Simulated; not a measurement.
System: fcc Pd. Method: HSE06-D3(BJ) (plane waves, PAW).

Run with plane-wave cutoff 460 eV, 14×14×14 k mesh, Fermi–Dirac smearing 0.05 eV, scalar-relativistic PAW data made under PBE.

Pressure at four volumes; x = ln(V/14.180 Å³). One pressure is withheld.

```tsv
V (Å³/atom)	x	P (GPa)
13.471	-0.0513	12.64
14.180	0.0000	0.12
14.639	0.0319	-6.06
14.889	0.0488	?
```

Pass a parabola P(x) through the three rows shown, estimate the bulk modulus and its pressure derivative near zero pressure, and predict the withheld pressure.

Slopes between the rows: (0.12 − (12.64))/(0.0000 − (-0.0513)) = -244.05 and (-6.06 − (0.12))/(0.0319 − (0.0000)) = -193.73 GPa. Their difference over the span 0.0832 is c = 50.32/0.0832 = 604.8 GPa, so P(x) = 12.64 + (-244.05)(x − (-0.0513)) + 604.8 (x − (-0.0513))(x − (0.0000)). At the middle row B = −dP/dx = −[-244.05 + 604.8 × 0.0513] = 213.0 GPa, and B′ = dB/dP = 2c/B = 5.7. At x = 0.0488 the parabola gives -8.84 GPa; the run gives -8.89 GPa. The Birch–Murnaghan fit to the energies at all volumes has B0 = 211 GPa and B′ = 5.7.

Measured, for comparison: bulk modulus 195 GPa (zero-point energy and finite temperature contributions removed, our sources range from 187 to 198; as tabulated in doi:10.1021/acs.jctc.3c00612). Computed (rounded) less measured: bulk modulus +8 % (+7 % to +13 % over the range).
